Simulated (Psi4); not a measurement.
# CH5N (methylamine) at B3LYP/aug-cc-pVDZ

Aim: the vertical electron affinity of CH5N (methylamine) at B3LYP/aug-cc-pVDZ, from 2 runs. 

The calculation is run with Psi4 1.11.

8 further runs of the same task are left out: 8 that didn't finish.

**Measured values to compare with.**

NIST CCCBDB quotes, for the gas: dipole moment 1.31 D.

The runs below are set against these values where they give the same quantity.

## (1) The system as given

CH5N has 7 atoms, charge 0, and is taken as a singlet. As SMILES, `CN`. Geometry: relaxed at PBE0-D4/def2-TZVP.

Bond lengths: C1–N2 1.453 Å, C1–H3 1.100 Å, C1–H4 1.092 Å, C1–H5 1.092 Å, N2–H6 1.012 Å, N2–H7 1.012 Å. Angles: C1–N2–H6 110.6°, C1–N2–H7 110.6°, N2–C1–H3 115.4°, N2–C1–H4 109.4°, N2–C1–H5 109.4°, H6–N2–H7 106.7°, H3–C1–H4 107.7°, H3–C1–H5 107.7°, H4–C1–H5 106.9°.

## (2) A single-point energy at B3LYP/aug-cc-pVDZ

ch5n.xyz

```xyz
7
CH5N
C     -0.473800    -0.138400    -0.281500
N      0.801600     0.390900     0.170500
H     -0.984400    -0.806400     0.427500
H     -0.327200    -0.690700    -1.212500
H     -1.150500     0.689300    -0.505500
H      1.448000    -0.360600     0.373500
H      0.686300     0.915800     1.027900
```

ch5n.py

```python
import psi4

psi4.set_memory(1600000000)
psi4.set_num_threads(1)
psi4.core.set_output_file('psi4.out', False)

with open('ch5n.xyz') as f:
    atoms = ''.join(f.readlines()[2:])
geom = psi4.geometry('0 1\n' + atoms + 'symmetry c1\nno_reorient\nno_com')

psi4.set_options({
    'basis': 'aug-cc-pVDZ',
    'reference': 'rks',
    'puream': True,
    'e_convergence': 1e-09,
    'd_convergence': 1e-08,
    'scf_type': 'pk',
    'dft_radial_points': 99,
    'dft_spherical_points': 590,
})

e_tot, wfn = psi4.energy('b3lyp', return_wfn=True)
psi4.oeprop(wfn, 'MAYER_INDICES', 'LOWDIN_CHARGES', 'WIBERG_LOWDIN_INDICES', title='B3LYP')
print(f'total energy {e_tot:.8f} hartree = {e_tot * 27.211386:.5f} eV')
```

The run is started by

```
$ python ch5n.py
```

psi4.out:

```text
[...]
  Running in c1 symmetry.
[...]
  Nuclear repulsion =   42.140878598199343
[...]
  Multiplicity = 1
[...]
  Nalpha       = 9
  Nbeta        = 9
[...]
    Number of basis functions: 91
[...]
   @RKS iter   1:   -95.49965373497085   -1.68555e-01   9.60327e-03 ADIIS/DIIS
[...]
   @RKS iter  10:   -95.87364965756912   -6.25278e-12   8.84771e-09 DIIS
[...]
    Orbital Energies [Eh]
    ---------------------
    Doubly Occupied:
       1A    -14.315295     2A    -10.201638     3A     -0.883026
       4A     -0.663125     5A     -0.495253     6A     -0.445199
       7A     -0.407109     8A     -0.370073     9A     -0.243714
[...]
  @RKS Final Energy:   -95.87364965756912
   => Energetics <=
    Nuclear Repulsion Energy =             42.1408785981993432
    One-Electron Energy =                -211.7136431826168064
    Two-Electron Energy =                  85.1995142809106483
    DFT Exchange-Correlation Energy =     -11.5003993540623046
    Empirical Dispersion Energy =           0.0000000000000000
    VV10 Nonlocal Energy =                  0.0000000000000000
    Total Energy =                        -95.8736496575691177
[...]
 Multipole Moments:
 ------------------------------------------------------------------------------------
     Multipole            Electronic (a.u.)      Nuclear  (a.u.)        Total (a.u.)
 ------------------------------------------------------------------------------------
 L = 1.  Multiply by 2.5417464519 to convert [e a0] to [Debye]
 Dipole X            :         -4.7817520            4.6120656           -0.1696864
 Dipole Y            :         -3.4211174            3.1242842           -0.2968332
 Dipole Z            :          1.1082719           -0.7267887            0.3814832
 Magnitude           :                                                    0.5122820
[...]
```

On the terminal:

```text
total energy -95.87364966 hartree = -2608.85489 eV
```

It took 42 s on 1 thread of Intel Xeon at 2.50GHz (Skylake/Cascade Lake), shared host; peak memory 0.9 GiB.

## (3) The doublet anion at the same level

job.in

```
memory 1600 MB

molecule {
  -1 2
  C
  N 1 1.452965
  H 1 1.099826 2 115.35561
  H 1 1.092377 3 107.73623 2 122.46097
  H 1 1.092331 4 106.94629 3 -115.59514
  H 2 1.011827 1 110.64771 5 -179.34126
  H 2 1.011904 6 106.74206 1 120.44871
  units angstrom
  symmetry c1
  no_reorient
  no_com
}

set {
  reference            uks
  puream               true
  e_convergence        1e-09
  d_convergence        1e-08
  scf_type             pk
  dft_radial_points    99
  dft_spherical_points 590
  maxiter              100
}

e_tot = energy('b3lyp/aug-cc-pVDZ')
print_variables()
```

The run is started by

```
$ psi4 job.in job.out -n 1
```

job.out:

```text
[...]
  Running in c1 symmetry.
[...]
  Nuclear repulsion =   42.140878594563347
[...]
  Multiplicity = 2
[...]
  Nalpha       = 10
  Nbeta        = 9
[...]
    Number of basis functions: 91
[...]
   @UKS iter   1:   -95.05276812052632    2.78331e-01   1.27108e-02 ADIIS/DIIS
[...]
   @UKS iter  15:   -95.85253932291167   -3.86535e-12   2.50406e-09 DIIS
[...]
   @S^2 Observed:                7.500541739E-01
[...]
    Orbital Energies [Eh]
    ---------------------
    Alpha Occupied:
       1A    -14.170123     2A    -10.058088     3A     -0.738644
       4A     -0.520710     5A     -0.350853     6A     -0.302041
       7A     -0.264901     8A     -0.228003     9A     -0.101165
      10A      0.058748
    Alpha Virtual:
      11A      0.092775    12A      0.096626    13A      0.106574
      14A      0.128302    15A      0.160751    16A      0.200997
      17A      0.202000    18A      0.209735    19A      0.220025
      20A      0.233688    21A      0.244459    22A      0.287164
      23A      0.303385    24A      0.317637    25A      0.322916
[...]
  @UKS Final Energy:   -95.85253932291167
   => Energetics <=
    Nuclear Repulsion Energy =             42.1408785945633468
    One-Electron Energy =                -214.2704289433783060
    Two-Electron Energy =                  87.8440744853270417
    DFT Exchange-Correlation Energy =     -11.5670634594237409
    Empirical Dispersion Energy =           0.0000000000000000
    VV10 Nonlocal Energy =                  0.0000000000000000
    Total Energy =                        -95.8525393229116673
[...]
 Multipole Moments:
 ------------------------------------------------------------------------------------
     Multipole            Electronic (a.u.)      Nuclear  (a.u.)        Total (a.u.)
 ------------------------------------------------------------------------------------
 L = 1.  Multiply by 2.5417464519 to convert [e a0] to [Debye]
 Dipole X            :          0.0004200           -0.0001713            0.0002487
 Dipole Y            :         -1.6819822            0.6973995           -0.9845828
 Dipole Z            :          1.1682666           -1.1706393           -0.0023726
 Magnitude           :                                                    0.9845857
[...]
```

Wall time 78 s (1 thread of Intel Xeon at 2.50GHz (Skylake/Cascade Lake), shared host); peak memory 0.9 GiB.

## (4) Results

At B3LYP/aug-cc-pVDZ:

```
                                         quantity         value
                       singlet CH5N: total energy  -95.87365 Eh
                      singlet CH5N: dipole moment        1.30 D
                        singlet CH5N: HOMO energy      -6.63 eV
                        singlet CH5N: LUMO energy      -0.34 eV
                      singlet CH5N: HOMO–LUMO gap       6.29 eV
                      doublet anion: total energy  -95.85254 Eh
doublet anion: HOMO energy (highest over α and β)       1.60 eV
 doublet anion: LUMO energy (lowest over α and β)       2.51 eV
                              doublet anion: ⟨S²⟩         0.750
vertical electron affinity (to the doublet anion)     -0.574 eV
```

**Reading.** The anion lies 0.57 eV (13.2 kcal/mol) above the neutral: the electron isn't bound at this level, and such a value depends on the basis. At B3LYP/aug-cc-pVDZ: Experiment gives 1.31 D for the dipole moment (NIST CCCBDB), so the computed value is within 0.01 D. The HOMO (doublet anion) lies at positive energy, 1.60 eV; only total energies tell whether the electron is bound.
